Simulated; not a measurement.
# MgNH (triplet): the correlation ladder at distance N1–Mg2 = 1.535 Å, 6-31G

Aim: climb from Hartree-Fock through coupled cluster and multireference methods for MgNH (triplet) at one geometry and basis, and see what each rung misses.

Program: an electronic-structure code, Gaussian basis. Level of theory: 6-31G, core rule «outside noble gas», up to 6 orbitals frozen. These are calculated values, not measurements.

To be run: UHF; CCSD(T) on ROHF; CCSD(T) on UHF; BCCD(T) on ROHF; CISD as a restricted active space (open shells left free, so some higher excitations enter); CCSDT(Q) on ROHF; CCSDT(Q) on UHF; CISDTQ; CCSDTQ on ROHF; CCSDTQ on UHF; CASSCF and MRCISD+Q, 4 electrons in 4 orbitals; CASSCF and NEVPT2, 4 electrons in 4 orbitals; Full CI.

29 further runs of the same task are left out: 14 for a known fault of the program, 12 that didn't finish, 3 set aside as unsound or not needed. Runs told in other sessions of the task aren't counted.

## 1. What is computed

The geometry derives from a PBE0/def2-TZVP stationary point (not a proven minimum). One bond is set to the value named and the two fragments are kept rigid.

3 atoms, charge 0, spin multiplicity 3.

Atoms are counted from 1 here; the program's logs count them from 0.

Bond lengths: N1–Mg2 1.535 Å, N1–H3 1.011 Å. Angles: Mg2–N1–H3 180.0°.

In the tables R marks a restricted open-shell determinant and U an unrestricted one; 'pair' is the active space of 4 electrons in 4 orbitals; energies count from the table's Hartree-Fock row.

## 2. UHF

File in.yaml:

```yaml
crystal:
  periodic: [false, false, false]
  atoms:
    - {symbol: N, position_ang: [0.000000, 0.000000, 0.174667]}
    - {symbol: Mg, position_ang: [0.000000, 0.000000, -1.360333]}
    - {symbol: H, position_ang: [0.000000, 0.000000, 1.185667]}
basis:
  gaussian: {orbitals: 6-31G}
magnetization: {spin_polarized: true, initial_magnetization: 2}
hamiltonian: {xc: hf}
output: {orbitals: {seedname: orbitals}}
```

Run with:

```bash
dft run in.yaml --threads 1 --pin off --events-out ev --progress --plain --max-ram 2393MiB
```

The log of the run:

```text
Functional definition: HF
  name "HF"
  cite "Fock, Z. Phys. 61, 126 (1930) doi:10.1007/BF01340294"
  parent pbe
  exchange = exact_x
  correlation = 0
301 factors; integrals over basis functions are off by at most 2.4e-4 eV
mean field evaluation 1: about -6922.9636 eV, gradient 1.7e1 eV
mean field evaluation 2: about -6923.0043 eV, gradient 1.7e1 eV
mean field evaluation 4: about -6924.7648 eV, gradient 1.6e0 eV
mean field evaluation 8: about -6924.8348 eV, gradient 6.6e-4 eV
mean field evaluation 16: about -6924.7326 eV, gradient 3.0e0 eV
mean field -6924.83476770 eV, -254.4829838915 hartree, gradient 8.6e-6 eV, S^2 2.004152; 0 other end points of the search recorded, 0 dependent functions left out
reference -6924.83476770 eV, -254.4829838915 hartree; 11, 9 occupied and 13, 15 virtual orbitals, 301 factors
Total energy: -6924.83476770 eV, -254.4829838915 hartree
```

Run time: 0.18 s. Hardware: 1 thread of Arm Neoverse V2, shared host.

From the report: ⟨S²⟩ of the determinant 2.004 (pure triplet: 2.00).

## 3. CCSD(T) on ROHF

Edit in.yaml of step 2 so:

```diff
@@ -8,4 +8,4 @@
   gaussian: {orbitals: 6-31G}
-magnetization: {spin_polarized: true, initial_magnetization: 2}
-hamiltonian: {xc: hf}
-output: {orbitals: {seedname: orbitals}}
+magnetization: {spin_polarized: false, initial_magnetization: 2}
+correlation: {method: ccsd_t, electrons: outside_noble_gas}
+output: {forces: true}
```

Same command.

The log of the run, cut to the lines that bear on the results:

```text
Functional definition: HF
  name "HF"
  cite "Fock, Z. Phys. 61, 126 (1930) doi:10.1007/BF01340294"
  parent pbe
[...]
301 factors; integrals over basis functions are off by at most 2.4e-4 eV
[...]
mean field -6924.80145775 eV, -254.4817597731 hartree, gradient 2.2e-6 eV, S^2 2.000000; 3 other end points of the search recorded, 0 dependent functions left out
determinant -6924.80145775 eV, -254.4817597731 hartree, with singles and doubles -6927.55572182 eV, -254.5829771111 hartree
determinant -6921.52418179 eV, -254.3613221032 hartree, with singles and doubles -6924.39554763 eV, -254.4668428515 hartree
6 core orbitals not correlated: weight in the atoms' cores, before any rotation towards them, 0.998 or more for the frozen orbitals, at most 0.001 for the correlated occupied ones
reference -6924.80145775 eV, -254.4817597731 hartree; 5, 3 occupied and 13, 15 virtual orbitals, 301 factors
second order -2.39222626 eV of doubles, -0.01658591 eV of singles
cycle   1  -2.75489966 eV  change   -6.4e-4 eV  update   9.9e-4
[...]
cycle   8  -2.75585618 eV  change    3.5e-6 eV  update   1.9e-6
perturbative correction -0.04223558 eV, -0.0015521290 hartree
[...]
Total energy: -6927.59954950 eV, -254.5845877486 hartree
Atom 0 at     0.000000     0.000000     0.174667 Å, force     0.000000    -0.000000    14.467980 eV/Å
Atom 1 at     0.000000     0.000000    -1.360333 Å, force    -0.000000    -0.000000   -14.834272 eV/Å
Atom 2 at     0.000000     0.000000     1.185667 Å, force    -0.000000     0.000000     0.366292 eV/Å
Dipole moment:     0.000000     0.000000     0.095780 e Å
```

It took 0.75 s on 1 thread of Arm Neoverse V2, shared host.

From the report: correlation -2.7981 eV; T1 0.021; largest double amplitude 0.05.

## 4. CCSD(T) on UHF

Edit in.yaml of step 3 so:

```diff
@@ -8,3 +8,3 @@
   gaussian: {orbitals: 6-31G}
-magnetization: {spin_polarized: false, initial_magnetization: 2}
+magnetization: {spin_polarized: true, initial_magnetization: 2}
 correlation: {method: ccsd_t, electrons: outside_noble_gas}
```

Launched as before.

The log of the run, cut to the lines that bear on the results:

```text
Functional definition: HF
  name "HF"
  cite "Fock, Z. Phys. 61, 126 (1930) doi:10.1007/BF01340294"
  parent pbe
[...]
301 factors; integrals over basis functions are off by at most 2.4e-4 eV
[...]
mean field -6924.83476770 eV, -254.4829838915 hartree, gradient 4.4e-6 eV, S^2 2.004152; 4 other end points of the search recorded, 0 dependent functions left out
determinant -6924.83476770 eV, -254.4829838915 hartree, with singles and doubles -6927.55635712 eV, -254.5830004579 hartree
determinant -6921.65700082 eV, -254.3662031127 hartree, with singles and doubles -6924.39785809 eV, -254.4669277595 hartree
6 core orbitals not correlated: weight in the atoms' cores, before any rotation towards them, 0.998 or more for the frozen orbitals, at most 0.001 for the correlated occupied ones
reference -6924.83476770 eV, -254.4829838915 hartree; 5, 3 occupied and 13, 15 virtual orbitals, 301 factors
second order -2.38453611 eV of doubles, -0.00000000 eV of singles
cycle   1  -2.72225131 eV  change   -6.6e-4 eV  update   1.0e-3
[...]
cycle   8  -2.72326473 eV  change    2.7e-6 eV  update   1.7e-6
perturbative correction -0.04203858 eV, -0.0015448892 hartree
[...]
Total energy: -6927.60007101 eV, -254.5846069136 hartree
Atom 0 at     0.000000     0.000000     0.174667 Å, force     0.000000    -0.000000    14.468312 eV/Å
Atom 1 at     0.000000     0.000000    -1.360333 Å, force    -0.000000     0.000000   -14.834361 eV/Å
Atom 2 at     0.000000     0.000000     1.185667 Å, force     0.000000    -0.000000     0.366049 eV/Å
Dipole moment:     0.000000    -0.000000     0.095615 e Å
```

Wall time 0.69 s (1 thread of Arm Neoverse V2, shared host).

From the report: ⟨S²⟩ of the determinant 2.004 (pure triplet: 2.00); correlation -2.7653 eV; T1 0.020; largest double amplitude 0.05.

## 5. BCCD(T) on ROHF

Edit in.yaml of step 4 so:

```diff
@@ -8,4 +8,3 @@
   gaussian: {orbitals: 6-31G}
-magnetization: {spin_polarized: true, initial_magnetization: 2}
-correlation: {method: ccsd_t, electrons: outside_noble_gas}
-output: {forces: true}
+magnetization: {spin_polarized: false, initial_magnetization: 2}
+correlation: {method: bccd_t, electrons: outside_noble_gas}
```

Same command.

The log of the run, cut to the lines that bear on the results:

```text
Functional definition: HF
  name "HF"
  cite "Fock, Z. Phys. 61, 126 (1930) doi:10.1007/BF01340294"
  parent pbe
[...]
301 factors; integrals over basis functions are off by at most 2.4e-4 eV
[...]
mean field -6924.80145775 eV, -254.4817597731 hartree, gradient 2.2e-6 eV, S^2 2.000000; 3 other end points of the search recorded, 0 dependent functions left out
determinant -6924.80145775 eV, -254.4817597731 hartree, with singles and doubles -6927.55572182 eV, -254.5829771111 hartree
determinant -6921.52418179 eV, -254.3613221032 hartree, with singles and doubles -6924.39554763 eV, -254.4668428515 hartree
6 core orbitals not correlated: weight in the atoms' cores, before any rotation towards them, 0.998 or more for the frozen orbitals, at most 0.001 for the correlated occupied ones
reference -6924.80145775 eV, -254.4817597731 hartree; 5, 3 occupied and 13, 15 virtual orbitals, 301 factors
second order -2.39222626 eV of doubles, -0.01658591 eV of singles
cycle   1  -2.74545118 eV  change    8.8e-3 eV  update   7.9e-3
[...]
cycle   9  -2.74531409 eV  change   -2.2e-7 eV  update   6.7e-6
perturbative correction -0.05220460 eV, -0.0019184836 hartree
Total energy: -6927.59897643 eV, -254.5845666887 hartree
```

It took 0.54 s on 1 thread of Arm Neoverse V2, shared host.

From the report: correlation -2.7975 eV; largest double amplitude 0.05.

## 6. CISD as a restricted active space (open shells left free, so some higher excitations enter)

Edit in.yaml of step 5 so:

```diff
@@ -9,2 +9,2 @@
 magnetization: {spin_polarized: false, initial_magnetization: 2}
-correlation: {method: bccd_t, electrons: outside_noble_gas}
+correlation: {active_space: {ras: {orbitals: [3, 2, 13], electrons: 8, max_holes: 2, max_particles: 2}, fixed_orbitals: true}}
```

The command is unchanged.

The log of the run:

```text
Functional definition: HF
  name "HF"
  cite "Fock, Z. Phys. 61, 126 (1930) doi:10.1007/BF01340294"
  parent pbe
  exchange = exact_x
  correlation = 0
301 factors; integrals over basis functions are off by at most 2.4e-4 eV
mean field evaluation 1: about -6923.1412 eV, gradient 2.2e1 eV
mean field evaluation 2: about -6923.1816 eV, gradient 2.2e1 eV
mean field evaluation 4: about -6924.7650 eV, gradient 2.2e0 eV
mean field evaluation 8: about -6924.8015 eV, gradient 5.0e-4 eV
mean field evaluation 16: about -6924.8015 eV, gradient 1.8e-4 eV
mean field -6924.80145775 eV, -254.4817597731 hartree, gradient 2.2e-6 eV, S^2 2.000000; 2 other end points of the search recorded, 0 dependent functions left out
reference -6924.80145775 eV, -254.4817597731 hartree; 11, 9 occupied and 13, 15 virtual orbitals, 301 factors
state -6927.46241418 eV, -254.5795481183 hartree
Total energy: -6927.46241418 eV, -254.5795481183 hartree
```

Wall time 0.54 s (1 thread of Arm Neoverse V2, shared host).

From the report: 3,900 determinants.

## 7. CCSDT(Q) on ROHF

Edit in.yaml of step 6 so:

```diff
@@ -9,2 +9,2 @@
 magnetization: {spin_polarized: false, initial_magnetization: 2}
-correlation: {active_space: {ras: {orbitals: [3, 2, 13], electrons: 8, max_holes: 2, max_particles: 2}, fixed_orbitals: true}}
+correlation: {method: ccsdt_q, electrons: outside_noble_gas}
```

Launched as before.

The log of the run, cut to the lines that bear on the results:

```text
Functional definition: HF
  name "HF"
  cite "Fock, Z. Phys. 61, 126 (1930) doi:10.1007/BF01340294"
  parent pbe
[...]
506 factors; integrals over basis functions are off by at most 8.7e-8 eV
[...]
mean field -6924.80158692 eV, -254.4817645203 hartree, gradient 2.2e-6 eV, S^2 2.000000; 3 other end points of the search recorded, 0 dependent functions left out
determinant -6924.80158692 eV, -254.4817645203 hartree, with singles and doubles -6927.55584736 eV, -254.5829817246 hartree
determinant -6921.52432464 eV, -254.3613273529 hartree, with singles and doubles -6924.39570103 eV, -254.4668484890 hartree
6 core orbitals not correlated: weight in the atoms' cores, before any rotation towards them, 0.998 or more for the frozen orbitals, at most 0.001 for the correlated occupied ones
reference -6924.80158692 eV, -254.4817645203 hartree; 5, 3 occupied and 13, 15 virtual orbitals, 506 factors
second order -2.39223466 eV of doubles, -0.01658570 eV of singles
cycle   1  -2.59955906 eV  change   -1.9e-1 eV  update   5.8e-2
[...]
cycle  17  -2.80724099 eV  change    1.6e-7 eV  update   9.8e-7
perturbative correction -0.00651799 eV, -0.0002395317 hartree
Total energy: -6927.61534591 eV, -254.5851682557 hartree
```

It took 2.5 s on 1 thread of Arm Neoverse V2, shared host.

From the report: correlation -2.8138 eV; T1 0.021; largest double amplitude 0.05.

## 8. CCSDT(Q) on UHF

Edit in.yaml of step 7 so:

```diff
@@ -8,3 +8,3 @@
   gaussian: {orbitals: 6-31G}
-magnetization: {spin_polarized: false, initial_magnetization: 2}
+magnetization: {spin_polarized: true, initial_magnetization: 2}
 correlation: {method: ccsdt_q, electrons: outside_noble_gas}
```

Same command.

The log of the run, cut to the lines that bear on the results:

```text
Functional definition: HF
  name "HF"
  cite "Fock, Z. Phys. 61, 126 (1930) doi:10.1007/BF01340294"
  parent pbe
[...]
506 factors; integrals over basis functions are off by at most 8.7e-8 eV
[...]
mean field -6924.83489636 eV, -254.4829886197 hartree, gradient 4.4e-6 eV, S^2 2.004152; 4 other end points of the search recorded, 0 dependent functions left out
determinant -6924.83489636 eV, -254.4829886197 hartree, with singles and doubles -6927.55648272 eV, -254.5830050735 hartree
determinant -6921.65714448 eV, -254.3662083918 hartree, with singles and doubles -6924.39801188 eV, -254.4669334110 hartree
6 core orbitals not correlated: weight in the atoms' cores, before any rotation towards them, 0.998 or more for the frozen orbitals, at most 0.001 for the correlated occupied ones
reference -6924.83489636 eV, -254.4829886197 hartree; 5, 3 occupied and 13, 15 virtual orbitals, 506 factors
second order -2.38454450 eV of doubles, -0.00000000 eV of singles
cycle   1  -2.56945802 eV  change   -1.8e-1 eV  update   5.7e-2
[...]
cycle  17  -2.77450175 eV  change    1.3e-7 eV  update   9.3e-7
perturbative correction -0.00713903 eV, -0.0002623544 hartree
Total energy: -6927.61653714 eV, -254.5852120328 hartree
```

Wall time 2.4 s (1 thread of Arm Neoverse V2, shared host).

From the report: ⟨S²⟩ of the determinant 2.004 (pure triplet: 2.00); correlation -2.7816 eV; T1 0.019; largest double amplitude 0.05.

[end of part 1 of 2]
